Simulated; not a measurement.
Relaxed-ion elastic tensor of P (black phosphorus, Cmce) in GPa (Voigt order), PBE (plane waves, PAW); density 2.41 g/cm³, 21.34 Å³ per atom.

```csv
,1,2,3,4,5,6
1,178,0.6,32.0,0.0,0.0,0.0
2,0.6,12.0,-4.7,0.0,0.0,0.0
3,32.0,-4.7,42.8,0.0,0.0,0.0
4,0.0,0.0,0.0,-0.1,0.0,0.0
5,0.0,0.0,0.0,0.0,44.5,0.0
6,0.0,0.0,0.0,0.0,0.0,5.2
```

Task: Is the crystal mechanically stable?

Result: On the edge, within the error: the smallest eigenvalue of C is -0.1 GPa.

The cell was relaxed with PBE under the symmetry of its start. The volume lies 12 % above the measured one (temperature not stated; as given in S. Appalakondaiah, G. Vaitheeswaran, S. Lebègue et al., Physical Review B (2012), arXiv:1211.3512). A crystal of weakly bound layers computed without a dispersion correction: the cell and the soft elastic constants depend strongly on that.

Potentials: the later of the program's two PAW sets.
